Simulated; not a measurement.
**Si2H6 (singlet): inputs that go wrong at a displaced geometry (v1)**

3 inputs are run for Si2H6 (singlet) as typed; the log has to tell whether the result can be used and what must change.

Computed with an electronic-structure code, Gaussian basis. Level: the settings change from run to run.

9 further runs of the same task are left out: 3 that didn't finish, 6 set aside as unsound or not needed.

**1. The geometry**

The geometry is a PBE0/def2-TZVP stationary point (not a proven minimum) with its atoms shifted at random (size 0.040 Å).

8 atoms, charge 0, spin multiplicity 1.

Atoms are counted from 1 here; the program's logs count them from 0.

Bond lengths: Si1–Si2 2.339 Å, Si1–H3 1.513 Å, Si1–H4 1.498 Å, Si1–H5 1.586 Å, Si2–H6 1.477 Å, Si2–H7 1.507 Å, Si2–H8 1.504 Å. Angles: Si2–Si1–H3 108.4°, Si2–Si1–H4 112.5°, Si2–Si1–H5 112.4°, H3–Si1–H4 111.4°, H3–Si1–H5 105.7°, H4–Si1–H5 106.3°, Si1–Si2–H6 109.5°, Si1–Si2–H7 110.1°, Si1–Si2–H8 112.2°, H6–Si2–H7 112.1°, H6–Si2–H8 107.3°, H7–Si2–H8 105.6°.

**2. Try 1**

File in.yaml:

```yaml
crystal:
  periodic: [false, false, false]
  atoms:
    - {symbol: Si, position_ang: [-1.168431, 0.002076, 0.008717]}
    - {symbol: Si, position_ang: [1.170936, -0.004592, -0.002227]}
    - {symbol: H, position_ang: [-1.643183, 1.438298, -0.036374]}
    - {symbol: H, position_ang: [-1.737564, -0.724787, 1.188586]}
    - {symbol: H, position_ang: [-1.779793, -0.693499, -1.279384]}
    - {symbol: H, position_ang: [1.659332, -1.397990, -0.038018]}
    - {symbol: H, position_ang: [1.696536, 0.750643, 1.190815]}
    - {symbol: H, position_ang: [1.734885, 0.697443, -1.206463]}
basis:
  gaussian: {orbitals: 6-31G}
hamiltonian: {xc: pbe0}
correlation: {method: sc_nevpt2, electrons: outside_noble_gas, active_space: {window: {electrons: 2, orbitals: 2}}}
scf: {lower_state_search: light}
```

Started as:

```bash
dft run in.yaml --threads 1 --pin off --events-out ev --progress --plain --max-ram 2393MiB
```

Log:

```text
Error: invalid value for `correlation.active_space`: it starts from restricted Hartree–Fock orbitals; set hamiltonian.xc: hf without magnetization.spin_polarized
```

Wall time 0.03 s (1 thread of Arm Neoverse V1, shared host).

Diagnosis: The run was refused. An active space is asked on a functional's orbitals. To mend it, start from Hartree-Fock.

**3. Try 2**

File in.yaml:

```yaml
crystal:
  periodic: [false, false, false]
  atoms:
    - {symbol: Si, position_ang: [-1.168431, 0.002076, 0.008717]}
    - {symbol: Si, position_ang: [1.170936, -0.004592, -0.002227]}
    - {symbol: H, position_ang: [-1.643183, 1.438298, -0.036374]}
    - {symbol: H, position_ang: [-1.737564, -0.724787, 1.188586]}
    - {symbol: H, position_ang: [-1.779793, -0.693499, -1.279384]}
    - {symbol: H, position_ang: [1.659332, -1.397990, -0.038018]}
    - {symbol: H, position_ang: [1.696536, 0.750643, 1.190815]}
    - {symbol: H, position_ang: [1.734885, 0.697443, -1.206463]}
basis:
  gaussian: {orbitals: cc-pVDZ, point_charges: [{charge: -0.50, position_ang: [6.424, -0.236, -0.426]}]}
correlation: {method: fic_mrcisd_q, electrons: valence, active_space: {window: {electrons: 2, orbitals: 2}, states: [{multiplicity: 2, weights: [1, 1, 1, 1, 1, 1, 1, 1, 1, 1, 1, 1, 1, 1, 1, 1, 1, 1, 1, 1, 1, 1, 1, 1, 1, 1, 1, 1, 1, 1]}]}}
accuracy: high
```

The command is unchanged.

Log:

```text
Functional definition: HF
  name "HF"
  cite "Fock, Z. Phys. 61, 126 (1930) doi:10.1007/BF01340294"
  parent pbe
  exchange = exact_x
  correlation = 0
1565 factors; integrals over basis functions are off by at most 3.5e-9 eV
mean field evaluation 1: about -15817.9246 eV, gradient 1.3e1 eV
mean field evaluation 2: about -15817.9370 eV, gradient 1.3e1 eV
mean field evaluation 4: about -15818.9332 eV, gradient 5.6e-1 eV
mean field evaluation 8: about -15818.9347 eV, gradient 4.4e-4 eV
mean field -15818.93469690 eV, -581.3351276519 hartree, gradient 3.8e-8 eV, S^2 0.000000; 0 other end points of the search recorded, 0 dependent functions left out
reference -15818.93469690 eV, -581.3351276519 hartree; 17, 17 occupied and 49, 49 virtual orbitals, 1565 factors
Error: 2 electrons in 2 orbitals have no state of multiplicity 2
```

It took 1.7 s on 1 thread of Arm Neoverse V1, shared host.

What is wrong: The run stopped with an error. The list of states asked for (weights, spin or count) can't be met. Cure: mend what the message names.

**4. Try 3**

File in.yaml:

```yaml
crystal:
  periodic: [false, false, false]
  atoms:
    - {symbol: Si, position_ang: [-1.168431, 0.002076, 0.008717]}
    - {symbol: Si, position_ang: [1.170936, -0.004592, -0.002227]}
    - {symbol: H, position_ang: [-1.643183, 1.438298, -0.036374]}
    - {symbol: H, position_ang: [-1.737564, -0.724787, 1.188586]}
    - {symbol: H, position_ang: [-1.779793, -0.693499, -1.279384]}
    - {symbol: H, position_ang: [1.659332, -1.397990, -0.038018]}
    - {symbol: H, position_ang: [1.696536, 0.750643, 1.190815]}
    - {symbol: H, position_ang: [1.734885, 0.697443, -1.206463]}
basis:
  gaussian: {orbitals: STO-3G}
magnetization: {spin_polarized: true, initial_magnetization: 0}
correlation: {method: bccd_t, electrons: all}
accuracy: high
scf: {omitted_lower_state_checks: [cluster_reference]}
frozen_core: true
output: {forces: true}
```

Launched as before.

Log:

```text
Error: YAML parse error: error: line 18 column 1: unknown field `frozen_core`, expected one of crystal, accuracy, basis, kpoints, hamiltonian, magnetization, projection, total_charge, correlation, batch, efield, external_charges, scf, relax, neb, saddle, md, ramp, phonons, dielectric, real_time, elastic, magnetic_configurations, gw, evaluate, workflow, output, checkpoint, execution
  --> <input>:18:1
   |
16 | accuracy: high
17 | scf: {omitted_lower_state_checks: [cluster_reference]}
18 | frozen_core: true
   | ^ unknown field `frozen_core`, expected one of crystal, accuracy, basis, kpoints, hamiltonian, magnetization, projection, total_charge, correlation, batch, efield, external_charges, scf, relax, neb, saddle, md, ramp, phonons, dielectric, real_time, elastic, magnetic_configurations, gw, evaluate, workflow, output, checkpoint, execution
19 | output: {forces: true}
   |
```

It took 0.03 s on 1 thread of Arm Neoverse V1, shared host.

**Diagnosis.** The run was refused. The input holds a key that the program doesn't read here. Cure: remove it or spell it as the reference does.

**5. Summary**

```tsv
try	level	ended	cause	time
1	NEVPT2(2,2)/6-31G	refused	an active space is asked on a functional's orbitals	0.03 s
2	MRCISD+Q(2,2)/cc-pVDZ	stopped by an error	the list of states asked for (weights, spin or count) can't be met	1.7 s
3	BCCD(T) on UHF/STO-3G	refused	the input holds a key that the program doesn't read here	0.03 s
```

2 refused, 1 stopped by an error.
